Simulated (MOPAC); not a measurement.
# NH3 (ammonia): PM6-D3H4

We compute a geometry optimisation of NH3 (ammonia). 

Program for the calculation: MOPAC 23.2.5.

4 further runs of the same task are left out: 4 set aside as unsound or not needed.

**The experiment to reproduce.**

From NIST CCCBDB, for the gas: dipole moment 1.47 D.

Active Thermochemical Tables quotes, for the gas at 298.15 K: heat of formation -10.9 kcal/mol.

The results are compared with them further down.

## (1) The system as given

NH3 has 4 atoms, charge 0, and is taken as a singlet. As SMILES, `N`. All atoms were displaced at random from a relaxed shape. The run starts from this shape.

Bond lengths: N1–H2 1.000 Å, N1–H3 0.999 Å, N1–H4 1.026 Å. Angles: H2–N1–H3 107.5°, H2–N1–H4 104.7°, H3–N1–H4 107.1°.

## (2) A geometry optimisation at PM6-D3H4

Input file job.mop:

```
PM6-D3H4 DISP PRECISE BONDS GNORM=0.02 CYCLES=300 AUX(PRECISION=9) THREADS=1
H3N, PM6-D3H4
N
N     -0.073618     0.252935     0.112808
H      0.496064    -0.287941     0.732285
H     -0.876667    -0.296040    -0.113889
H      0.483301     0.340472    -0.744796
```

Command:

```bash
$ mopac job.mop
```

job.out:

```text
MOPAC v23.2.5
PM6-D3H4 CALCULATION RESULTS
[...]
 *  GNORM      - EXIT WHEN GRADIENT NORM DROPS BELOW 0.020
[...]
           Empirical Formula: H3 N  =     4 atoms
      MOLECULAR POINT GROUP   :   C1
[...]
 CYCLE:     1 TIME:   0.008 TIME LEFT:  2.00D  GRAD.:    46.938 HEAT:  7.584721
[...]
 CYCLE:    10 TIME:   0.000 TIME LEFT:  2.00D  GRAD.:     0.008 HEAT:  5.792310
[...]
     SCF FIELD WAS ACHIEVED
[...]
                              SUM =          5.79231 KCAL/MOL = FINAL HEAT OF FORMATION
          TOTAL ENERGY            =       -220.46520 EV
          ELECTRONIC ENERGY       =       -406.17061 EV
          CORE-CORE REPULSION     =        185.70541 EV
          COSMO AREA              =         48.12 SQUARE ANGSTROMS
          COSMO VOLUME            =         30.25 CUBIC ANGSTROMS
          GRADIENT NORM           =          0.00781          =       0.00390 PER ATOM
          IONIZATION POTENTIAL    =          9.863222 EV
          HOMO LUMO ENERGIES (EV) =         -9.863  4.165
          NO. OF FILLED LEVELS    =          4
          MOLECULAR WEIGHT        =         17.0304         POINT GROUP:  C3v
[...]
                             CARTESIAN COORDINATES
   1    N       -0.061186470     0.232468363     0.099446752
   2    H        0.502857592    -0.275051742     0.790038131
   3    H       -0.924445822    -0.281935088    -0.107451106
   4    H        0.477943270     0.389774517    -0.759178210
           Empirical Formula: H3 N  =     4 atoms
      MOLECULAR POINT GROUP   :   C3v
[...]
              NET ATOMIC CHARGES AND DIPOLE CONTRIBUTIONS
  ATOM NO.   TYPE          CHARGE      No. of ELECS.   s-Pop       p-Pop
    1          N          -0.640465        5.6405     1.57575     4.06471
    2          H           0.213491        0.7865     0.78651
    3          H           0.213488        0.7865     0.78651
    4          H           0.213486        0.7865     0.78651
 DIPOLE           X         Y         Z       TOTAL
 POINT-CHG.     0.246    -0.887    -0.384     0.997
 HYBRID         0.277    -0.997    -0.432     1.122
 SUM            0.523    -1.884    -0.817     2.119
[...]
 * JOB ENDED NORMALLY *
[...]
```

It took 0.04 s on 1 thread of Arm Neoverse N1, shared host.

Steps, from the record of the run:

| step | energy from the first frame kept (eV) | largest force (eV/Å) |
| --- | --- | --- |
| 0 | 0.0000 | 1.2717 |
| 1 | -0.0069 | 1.5152 |
| 2 | -0.0679 | 0.7597 |
| 3 | -0.0738 | 0.4243 |
| 4 | -0.0773 | 0.1197 |
| 5 | -0.0777 | 0.0569 |
| 6 | -0.0777 | 0.0136 |
| 7 | -0.0777 | 0.0053 |
| 8 | -0.0777 | 0.0015 |
| 9 | -0.0777 | 0.0002 |

After the run. Bond lengths: N1–H2 1.026 Å, N1–H3 1.026 Å, N1–H4 1.026 Å. Angles: H2–N1–H3 110.5°, H2–N1–H4 110.5°, H3–N1–H4 110.5°.

## (3) Outcome

At PM6-D3H4:

| quantity | value |
| --- | --- |
| total energy at the end | -8.10195 Eh |
| dipole moment | 2.12 D |
| HOMO energy | -9.86 eV |
| LUMO energy | 4.17 eV |
| HOMO–LUMO gap | 14.03 eV |
| dispersion energy | 0.00 kJ/mol |
| heat of formation | 5.8 kcal/mol |

What this shows: At the final geometry: Bond lengths: N1–H2 1.026 Å, N1–H3 1.026 Å, N1–H4 1.026 Å. Angles: H2–N1–H3 110.5°, H2–N1–H4 110.5°, H3–N1–H4 110.5°. The optimisation took 9 steps and changed the energy by -0.078 eV. Experiment gives 1.47 D for the dipole moment (NIST CCCBDB), so the computed value is 0.65 D (44 %) too high. The measured heat of formation at 298 K is -10.9 kcal/mol (Active Thermochemical Tables); the method is off by +16.7 kcal/mol.
